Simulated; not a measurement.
# AlH₃+ (doublet): one geometry, many settings at distance Al1–H3 = 1.411 Å

Aim: run AlH₃+ (doublet) at one geometry under a spread of methods and options, and see what each costs and gives.

Method: the settings change from run to run; program: unnamed code, Gaussian basis.

39 further runs of the same task are left out: 20 for a known fault of the program, 14 that didn't finish, 5 set aside as unsound or not needed.

## Step 1: The system

The geometry derives from a PBE0/def2-TZVP stationary point (not a proven minimum). One bond is set to the value named and the two fragments are kept rigid.

4 atoms, charge 1, spin multiplicity 2.

Atoms are counted from 1 here; the program's logs count them from 0.

Bond lengths: Al1–H2 1.560 Å, Al1–H3 1.411 Å. Angles: H2–Al1–H3 167.6°.

## Step 2: CASCI(3,5)/cc-pVDZ

in.yaml

```yaml
crystal:
  periodic: [false, false, false]
  atoms:
    - {symbol: Al, position_ang: [0.000000, 0.057687, 0.004988]}
    - {symbol: H, position_ang: [0.000000, 0.226729, -1.546210]}
    - {symbol: H, position_ang: [0.000000, 0.210546, 1.407684]}
    - {symbol: H, position_ang: [0.000000, -1.981485, 0.004988]}
basis:
  gaussian: {orbitals: cc-pVDZ}
total_charge: 1
magnetization: {spin_polarized: false, initial_magnetization: 1}
correlation: {active_space: {window: {electrons: 3, orbitals: 5}, fixed_orbitals: true, states: [{multiplicity: 2, weights: [1, 1, 1]}]}}
output: {forces: true}
```

Run with:

```console
> dft run in.yaml --threads 1 --pin off --events-out ev --progress --plain --max-ram 2393MiB
```

The log of the run:

```text
Functional definition: HF
  name "HF"
  cite "Fock, Z. Phys. 61, 126 (1930) doi:10.1007/BF01340294"
  parent pbe
  exchange = exact_x
  correlation = 0
603 factors; integrals over basis functions are off by at most 2.4e-7 eV
mean field evaluation 1: about -6618.8921 eV, gradient 8.3e0 eV
mean field evaluation 2: about -6618.8930 eV, gradient 8.3e0 eV
mean field evaluation 4: about -6619.8136 eV, gradient 5.6e-1 eV
mean field evaluation 8: about -6619.8158 eV, gradient 4.2e-4 eV
mean field -6619.81576193 eV, -243.2737421785 hartree, gradient 1.7e-6 eV, S^2 0.750000; 0 other end points of the search recorded, 0 dependent functions left out
reference -6619.81576193 eV, -243.2737421785 hartree; 8, 7 occupied and 25, 26 virtual orbitals, 603 factors
state -6619.92283527 eV, -243.2776770513 hartree
state -6614.79639990 eV, -243.0892840263 hartree
state -6612.64010350 eV, -243.0100415953 hartree
the calculation of the forces begins
Total energy: -6615.78644622 eV, -243.1256675576 hartree
Atom 0 at     0.000000     0.057687     0.004988 Å, force    -0.000000    -1.897973    -1.187027 eV/Å
Atom 1 at     0.000000     0.226729    -1.546210 Å, force    -0.000000     0.749126    -2.061999 eV/Å
Atom 2 at     0.000000     0.210546     1.407684 Å, force    -0.000000     0.928680     3.245620 eV/Å
Atom 3 at     0.000000    -1.981485     0.004988 Å, force    -0.000000     0.220167     0.003406 eV/Å
Dipole moment:     0.000000     0.085212    -0.258041 e Å
```

It took 0.48 s on 1 thread of Arm Neoverse V1, shared host.

From the report: 28 determinants; active occupations (of the averaged states) 1.34, 1.25, 0.33, 0.06, 0.01.

## Step 3: HF/cc-pVDZ

in.yaml

```yaml
crystal:
  periodic: [false, false, false]
  atoms:
    - {symbol: Al, position_ang: [0.000000, 0.057687, 0.004988]}
    - {symbol: H, position_ang: [0.000000, 0.226729, -1.546210]}
    - {symbol: H, position_ang: [0.000000, 0.210546, 1.407684]}
    - {symbol: H, position_ang: [0.000000, -1.981485, 0.004988]}
basis:
  gaussian: {orbitals: cc-pVDZ}
total_charge: 1
magnetization: {spin_polarized: true, initial_magnetization: 1}
hamiltonian: {xc: hf}
accuracy: high
scf: {lower_state_search: light}
output: {orbitals: {seedname: orbitals}}
```

The command is unchanged.

The log of the run:

```text
Functional definition: HF
  name "HF"
  cite "Fock, Z. Phys. 61, 126 (1930) doi:10.1007/BF01340294"
  parent pbe
  exchange = exact_x
  correlation = 0
681 factors; integrals over basis functions are off by at most 3.3e-9 eV
mean field evaluation 1: about -6618.9559 eV, gradient 7.1e0 eV
mean field evaluation 2: about -6618.9558 eV, gradient 7.1e0 eV
mean field evaluation 4: about -6619.8207 eV, gradient 6.3e-1 eV
mean field evaluation 8: about -6619.8309 eV, gradient 1.9e-3 eV
mean field -6619.83089345 eV, -243.2742982517 hartree, gradient 2.8e-8 eV, S^2 0.752670; 0 other end points of the search recorded, 0 dependent functions left out
reference -6619.83089345 eV, -243.2742982517 hartree; 8, 7 occupied and 25, 26 virtual orbitals, 681 factors
Total energy: -6619.83089345 eV, -243.2742982517 hartree
```

Wall time 0.3 s (1 thread of Arm Neoverse V1, shared host).

From the report: ⟨S²⟩ of the determinant 0.753 (pure doublet: 0.75).

## Step 4: NEVPT4(SD)(1,7)/cc-pVDZ

Edit in.yaml of step 3 so:

```diff
@@ -10,6 +10,4 @@
 total_charge: 1
-magnetization: {spin_polarized: true, initial_magnetization: 1}
-hamiltonian: {xc: hf}
-accuracy: high
-scf: {lower_state_search: light}
-output: {orbitals: {seedname: orbitals}}
+magnetization: {spin_polarized: false, initial_magnetization: 1}
+correlation: {method: fic_nevpt4_sd, electrons: outside_noble_gas, active_space: {window: {electrons: 1, orbitals: 7}}}
+scf: {lower_state_search: off}
```

Same command.

The log of the run, cut to the lines that bear on the results:

```text
Functional definition: HF
  name "HF"
  cite "Fock, Z. Phys. 61, 126 (1930) doi:10.1007/BF01340294"
  parent pbe
[...]
308 factors; integrals over basis functions are off by at most 1.6e-3 eV
[...]
mean field -6619.81572882 eV, -243.2737409619 hartree, gradient 1.7e-6 eV, S^2 0.750000; 0 other end points of the search recorded, 0 dependent functions left out
reference -6619.81572882 eV, -243.2737409619 hartree; 8, 7 occupied and 25, 26 virtual orbitals, 308 factors
state -6619.81572882 eV, -243.2737409619 hartree
state -6619.81572882 eV, -243.2737409619 hartree; corrected -6621.71186385 eV, -243.3434226389 hartree
WARN: 6 active orbitals are nearly empty or full. The corrections depend on them more than the energy does, and are more stable in an active space without them
Total energy: -6621.71186385 eV, -243.3434226389 hartree
Checks for a lower state left out: stability, starts, cluster_reference, orbital_swaps, neighbouring_geometries, increment
```

Wall time 0.69 s (1 thread of Arm Neoverse V1, shared host).

From the report: 6 determinants; active occupations 1.00, 0.00, 0.00, 0.00, 0.00, 0.00, 0.00. The report marks this result as in doubt.

## Step 5: MRCISD+Q(1,6)/cc-pVDZ

Edit in.yaml of step 4 so:

```diff
@@ -11,3 +11,3 @@
 magnetization: {spin_polarized: false, initial_magnetization: 1}
-correlation: {method: fic_nevpt4_sd, electrons: outside_noble_gas, active_space: {window: {electrons: 1, orbitals: 7}}}
+correlation: {method: fic_mrcisd_q, electrons: outside_noble_gas, active_space: {window: {electrons: 1, orbitals: 6}}}
 scf: {lower_state_search: off}
```

Launched as before.

The log of the run, cut to the lines that bear on the results:

```text
Functional definition: HF
  name "HF"
  cite "Fock, Z. Phys. 61, 126 (1930) doi:10.1007/BF01340294"
  parent pbe
[...]
308 factors; integrals over basis functions are off by at most 1.6e-3 eV
[...]
mean field -6619.81572882 eV, -243.2737409619 hartree, gradient 1.7e-6 eV, S^2 0.750000; 0 other end points of the search recorded, 0 dependent functions left out
reference -6619.81572882 eV, -243.2737409619 hartree; 8, 7 occupied and 25, 26 virtual orbitals, 308 factors
state -6619.81572882 eV, -243.2737409619 hartree
contracted CI cycle   1: correlation 0.00000000 eV, 0.0000000000 hartree, residual 9.95e0 eV
contracted CI cycle   2: correlation -1.82999858 eV, -0.0672512072 hartree, residual 1.62e0 eV
contracted CI cycle   3: correlation -1.88615203 eV, -0.0693148087 hartree, residual 5.02e-1 eV
contracted CI cycle   4: correlation -1.89300826 eV, -0.0695667705 hartree, residual 2.17e-1 eV
contracted CI cycle   5: correlation -1.89437057 eV, -0.0696168345 hartree, residual 7.34e-2 eV
contracted CI cycle   6: correlation -1.89452859 eV, -0.0696226415 hartree, residual 2.59e-2 eV
contracted CI cycle   7: correlation -1.89454265 eV, -0.0696231583 hartree, residual 7.81e-3 eV
contracted CI cycle   8: correlation -1.89454407 eV, -0.0696232103 hartree, residual 2.59e-3 eV
contracted CI cycle   9: correlation -1.89454432 eV, -0.0696232194 hartree, residual 1.29e-3 eV
contracted CI cycle  10: correlation -1.89454437 eV, -0.0696232214 hartree, residual 4.96e-4 eV
state -6619.81572882 eV, -243.2737409619 hartree; corrected -6621.80373274 eV, -243.3467987584 hartree
WARN: 5 active orbitals are nearly empty or full. The corrections depend on them more than the energy does, and are more stable in an active space without them
Total energy: -6621.80373274 eV, -243.3467987584 hartree
Checks for a lower state left out: stability, starts, cluster_reference, orbital_swaps, neighbouring_geometries, increment
```

Run time: 0.72 s. Hardware: 1 thread of Arm Neoverse V1, shared host.

From the report: 5 determinants; active occupations 1.00, 0.00, 0.00, 0.00, 0.00, 0.00. The report marks this result as in doubt.

## Step 6: MP2 on UHF/6-31G*

in.yaml

```yaml
crystal:
  periodic: [false, false, false]
  atoms:
    - {symbol: Al, position_ang: [0.000000, 0.057687, 0.004988]}
    - {symbol: H, position_ang: [0.000000, 0.226729, -1.546210]}
    - {symbol: H, position_ang: [0.000000, 0.210546, 1.407684]}
    - {symbol: H, position_ang: [0.000000, -1.981485, 0.004988]}
basis:
  gaussian: {orbitals: "6-31G*"}
total_charge: 1
magnetization: {spin_polarized: true, initial_magnetization: 1}
hamiltonian: {pseudopotentials: {relativity: scalar}}
correlation: {method: mp2, electrons: outside_noble_gas}
scf: {lower_state_search: off}
output: {forces: true}
```

Launched as before.

The log of the run, cut to the lines that bear on the results:

```text
Functional definition: HF
  name "HF"
  cite "Fock, Z. Phys. 61, 126 (1930) doi:10.1007/BF01340294"
  parent pbe
[...]
261 factors; integrals over basis functions are off by at most 6.3e-4 eV
[...]
mean field -6630.09615095 eV, -243.6515395070 hartree, gradient 3.6e-6 eV, S^2 0.752261; 0 other end points of the search recorded, 0 dependent functions left out
5 core orbitals not correlated: weight in the atoms' cores, before any rotation towards them, 1.000 or more for the frozen orbitals, at most 0.000 for the correlated occupied ones
reference -6630.09615095 eV, -243.6515395070 hartree; 3, 2 occupied and 17, 18 virtual orbitals, 261 factors
second order -1.05147403 eV of doubles, -0.00000000 eV of singles
[...]
Total energy: -6631.14762499 eV, -243.6901804650 hartree
Relativity: scalar
Atom 0 at     0.000000     0.057687     0.004988 Å, force     0.000000    -0.023322    -3.164285 eV/Å
Atom 1 at     0.000000     0.226729    -1.546210 Å, force    -0.000000    -0.045824     0.084799 eV/Å
Atom 2 at     0.000000     0.210546     1.407684 Å, force     0.000000     0.316799     3.093351 eV/Å
Atom 3 at     0.000000    -1.981485     0.004988 Å, force    -0.000000    -0.247654    -0.013865 eV/Å
Dipole moment:     0.000000    -0.162478     0.013547 e Å
Checks for a lower state left out: starts, cluster_reference, orbital_swaps, neighbouring_geometries, increment
```

It took 0.21 s on 1 thread of Arm Neoverse V1, shared host.

From the report: ⟨S²⟩ of the determinant 0.752 (pure doublet: 0.75).

## Step 7: CCSD(T) on ROHF/def2-TZVP

in.yaml

```yaml
crystal:
  periodic: [false, false, false]
  atoms:
    - {symbol: Al, position_ang: [0.000000, 0.057687, 0.004988]}
    - {symbol: H, position_ang: [0.000000, 0.226729, -1.546210]}
    - {symbol: H, position_ang: [0.000000, 0.210546, 1.407684]}
    - {symbol: H, position_ang: [0.000000, -1.981485, 0.004988]}
basis:
  gaussian: {orbitals: def2-TZVP}
total_charge: 1
magnetization: {spin_polarized: false, initial_magnetization: 1}
correlation: {method: ccsd_t, electrons: outside_noble_gas, diis_vectors: 1}
output: {forces: true}
```

Launched as before.

The log of the run, cut to the lines that bear on the results:

```text
Functional definition: HF
  name "HF"
  cite "Fock, Z. Phys. 61, 126 (1930) doi:10.1007/BF01340294"
  parent pbe
[...]
377 factors; integrals over basis functions are off by at most 1.4e-3 eV
[...]
mean field -6620.03429737 eV, -243.2817732081 hartree, gradient 3.2e-6 eV, S^2 0.750000; 0 other end points of the search recorded, 0 dependent functions left out
5 core orbitals not correlated: weight in the atoms' cores, before any rotation towards them, 1.000 or more for the frozen orbitals, at most 0.000 for the correlated occupied ones
reference -6620.03429737 eV, -243.2817732081 hartree; 3, 2 occupied and 47, 48 virtual orbitals, 377 factors
second order -1.58175302 eV of doubles, -0.00796005 eV of singles
cycle   1  -1.93263232 eV  change   -3.4e-1 eV  update   4.7e-2
[...]
cycle  17  -2.09716786 eV  change    1.4e-7 eV  update   2.7e-6
perturbative correction -0.02387602 eV, -0.0008774274 hartree
[...]
Total energy: -6622.15534125 eV, -243.3597201329 hartree
Atom 0 at     0.000000     0.057687     0.004988 Å, force    -0.000000    -0.209779    -2.971796 eV/Å
Atom 1 at     0.000000     0.226729    -1.546210 Å, force    -0.000000    -0.016063     0.097121 eV/Å
Atom 2 at     0.000000     0.210546     1.407684 Å, force    -0.000000     0.342818     2.897462 eV/Å
Atom 3 at     0.000000    -1.981485     0.004988 Å, force     0.000000    -0.116976    -0.022787 eV/Å
Dipole moment:    -0.000000    -0.196285     0.007733 e Å
```

Run time: 2.6 s. Hardware: 1 thread of Arm Neoverse V1, shared host.

From the report: correlation -2.1210 eV; T1 0.020; largest double amplitude 0.04.

## Step 8: BCCD on ROHF/cc-pVDZ

Edit in.yaml of step 7 so:

```diff
@@ -8,6 +8,7 @@
 basis:
-  gaussian: {orbitals: def2-TZVP}
+  gaussian: {orbitals: cc-pVDZ, point_charges: [{charge: -0.50, position_ang: [3.306, -0.204, -0.584]}]}
 total_charge: 1
 magnetization: {spin_polarized: false, initial_magnetization: 1}
-correlation: {method: ccsd_t, electrons: outside_noble_gas, diis_vectors: 1}
+correlation: {method: bccd, electrons: valence}
+scf: {lower_state_search: off}
 output: {forces: true}
```

Launched as before.

The log of the run, cut to the lines that bear on the results:

```text
Functional definition: HF
  name "HF"
  cite "Fock, Z. Phys. 61, 126 (1930) doi:10.1007/BF01340294"
  parent pbe
[...]
308 factors; integrals over basis functions are off by at most 1.6e-3 eV
[...]
mean field -6622.04139434 eV, -243.3555326611 hartree, gradient 2.1e-6 eV, S^2 0.750000; 0 other end points of the search recorded, 0 dependent functions left out
5 core orbitals not correlated: weight in the atoms' cores, before any rotation towards them, 1.000 or more for the frozen orbitals, at most 0.000 for the correlated occupied ones
reference -6622.04139434 eV, -243.3555326611 hartree; 3, 2 occupied and 25, 26 virtual orbitals, 308 factors
second order -1.42745508 eV of doubles, -0.00825596 eV of singles
cycle   1  -1.78113782 eV  change   -3.5e-1 eV  update   4.6e-2
[...]
cycle  12  -1.93244033 eV  change    4.9e-6 eV  update   2.9e-6
[...]
Total energy: -6623.97383467 eV, -243.4265485335 hartree
Atom 0 at     0.000000     0.057687     0.004988 Å, force     1.019649    -0.185880    -3.093483 eV/Å
Atom 1 at     0.000000     0.226729    -1.546210 Å, force    -0.193651    -0.015818     0.035126 eV/Å
Atom 2 at     0.000000     0.210546     1.407684 Å, force    -0.147464     0.332058     2.935150 eV/Å
Atom 3 at     0.000000    -1.981485     0.004988 Å, force     0.028330    -0.152118    -0.031022 eV/Å
Dipole moment:     0.094505    -0.187249    -0.008245 e Å
Checks for a lower state left out: starts, cluster_reference, orbital_swaps, neighbouring_geometries, increment
```

It took 0.93 s on 1 thread of Arm Neoverse V1, shared host.

From the report: correlation -1.9324 eV; largest double amplitude 0.04.

## Step 9: MP2 on UHF/cc-pVDZ

in.yaml

```yaml
crystal:
  periodic: [false, false, false]
  atoms:
    - {symbol: Al, position_ang: [0.000000, 0.057687, 0.004988]}
    - {symbol: H, position_ang: [0.000000, 0.226729, -1.546210]}
    - {symbol: H, position_ang: [0.000000, 0.210546, 1.407684]}
    - {symbol: H, position_ang: [0.000000, -1.981485, 0.004988]}
basis:
  gaussian: {orbitals: cc-pVDZ}
total_charge: 1
magnetization: {spin_polarized: true, initial_magnetization: 1}
correlation: {method: mp2, electrons: outside_noble_gas}
scf: {lower_state_search: off}
output: {forces: true}
```

Launched as before.

The log of the run, cut to the lines that bear on the results:

```text
Functional definition: HF
  name "HF"
  cite "Fock, Z. Phys. 61, 126 (1930) doi:10.1007/BF01340294"
  parent pbe
[...]
308 factors; integrals over basis functions are off by at most 1.6e-3 eV
[...]
mean field -6619.83086047 eV, -243.2742970399 hartree, gradient 2.3e-6 eV, S^2 0.752670; 0 other end points of the search recorded, 0 dependent functions left out
5 core orbitals not correlated: weight in the atoms' cores, before any rotation towards them, 1.000 or more for the frozen orbitals, at most 0.000 for the correlated occupied ones
reference -6619.83086047 eV, -243.2742970399 hartree; 3, 2 occupied and 25, 26 virtual orbitals, 308 factors
second order -1.42890290 eV of doubles, -0.00000000 eV of singles
[...]
Total energy: -6621.25976337 eV, -243.3268082529 hartree
Atom 0 at     0.000000     0.057687     0.004988 Å, force    -0.000000    -0.049066    -3.007822 eV/Å
Atom 1 at     0.000000     0.226729    -1.546210 Å, force    -0.000000    -0.033681     0.120145 eV/Å
Atom 2 at     0.000000     0.210546     1.407684 Å, force     0.000000     0.316851     2.903633 eV/Å
Atom 3 at     0.000000    -1.981485     0.004988 Å, force    -0.000000    -0.234104    -0.015955 eV/Å
Dipole moment:    -0.000000    -0.197876     0.010314 e Å
Checks for a lower state left out: starts, cluster_reference, orbital_swaps, neighbouring_geometries, increment
```

Run time: 0.24 s. Hardware: 1 thread of Arm Neoverse V1, shared host.

From the report: ⟨S²⟩ of the determinant 0.753 (pure doublet: 0.75).

## Step 10: BCCD(T)/aug-cc-pVDZ

Edit in.yaml of step 9 so:

```diff
@@ -8,7 +8,7 @@
 basis:
-  gaussian: {orbitals: cc-pVDZ}
+  gaussian: {orbitals: aug-cc-pVDZ}
 total_charge: 1
 magnetization: {spin_polarized: true, initial_magnetization: 1}
-correlation: {method: mp2, electrons: outside_noble_gas}
-scf: {lower_state_search: off}
-output: {forces: true}
+hamiltonian: {xc: {name: PBE}}
+correlation: {method: bccd_t, electrons: valence, diis_vectors: 12}
+accuracy: high
```

The command is unchanged.

The log of the run, cut to the lines that bear on the results:

```text
Functional definition: PBE
  name "PBE"
  cite "Perdew, Burke & Ernzerhof, Phys. Rev. Lett. 77, 3865 (1996) doi:10.1103/PhysRevLett.77.3865"
  parent pbe
[...]
1051 factors; integrals over basis functions are off by at most 3.8e-9 eV
[...]
mean field -6630.09507538 eV, -243.6514999804 hartree, gradient 2.9e-8 eV, S^2 0.752164; 0 other end points of the search recorded, 0 dependent functions left out
5 core orbitals not correlated: weight in the atoms' cores, before any rotation towards them, 1.000 or more for the frozen orbitals, at most 0.000 for the correlated occupied ones
reference -6619.52137138 eV, -243.2629235255 hartree; 3, 2 occupied and 46, 47 virtual orbitals, 1051 factors
second order -1.59943846 eV of doubles, -0.17883534 eV of singles
cycle   1  -2.13167393 eV  change   -3.5e-1 eV  update   4.4e-2
[...]
cycle  25  -2.26292792 eV  change  -4.4e-11 eV  update  3.7e-10
perturbative correction -0.02219667 eV, -0.0008157124 hartree
Total energy: -6621.80649597 eV, -243.3469003051 hartree
```

Run time: 6 s. Hardware: 1 thread of Arm Neoverse V1, shared host; peak memory 0.28 GiB.

From the report: ⟨S²⟩ of the determinant 0.752 (pure doublet: 0.75); correlation -2.2851 eV; largest double amplitude 0.04.

## Step 11: The runs in one table

Where basis and cores are those of an earlier FCI/cc-pVDZ run (-6621.7823 eV), and the state is the same kind, the miss against it is given. † marks a result that the program doubts.

| level | correlated | functions | energy (eV) | from FCI (meV) | time |
| --- | --- | --- | --- | --- | --- |
| CASCI(3,5)/cc-pVDZ (mean of several states) |  | 33 | -6615.7864 |  | 0.48 s |
| HF/cc-pVDZ |  | 33 | -6619.8309 | 1951.4 | 0.3 s |
| NEVPT4(SD)(1,7)/cc-pVDZ † | outside noble gas | 33 | -6621.7119 | 70.4 | 0.69 s |
| MRCISD+Q(1,6)/cc-pVDZ † | outside noble gas | 33 | -6621.8037 | -21.4 | 0.72 s |
| MP2 on UHF/6-31G* (relativity set) | outside noble gas | 25 | -6631.1476 |  | 0.21 s |
| CCSD(T) on ROHF/def2-TZVP | outside noble gas | 55 | -6622.1553 |  | 2.6 s |
| BCCD on ROHF/cc-pVDZ (beside a point charge) | valence | 33 | -6623.9738 |  | 0.93 s |
| MP2 on UHF/cc-pVDZ | outside noble gas | 33 | -6621.2598 | 522.5 | 0.24 s |
| BCCD(T)/aug-cc-pVDZ (on PBE orbitals) | valence | 54 | -6621.8065 |  | 6 s |

## Step 12: Summary of results

| quantity | value |
| --- | --- |
| runs | 9 |
| quickest | MP2 on UHF/6-31G* (relativity set), 0.21 s |
| slowest | BCCD(T)/aug-cc-pVDZ (on PBE orbitals), 6 s |

In words: Total energies in different bases, with other cores or another treatment of relativity can't be set against each other. BCCD(T)/aug-cc-pVDZ (on PBE orbitals) took 29 times as long as MP2 on UHF/6-31G* (relativity set); the jobs differ in more than the method. Among the correlated runs with a miss given, it spans -21 to +523 meV. Hartree-Fock, CASSCF and CASCI lack dynamic correlation by design.
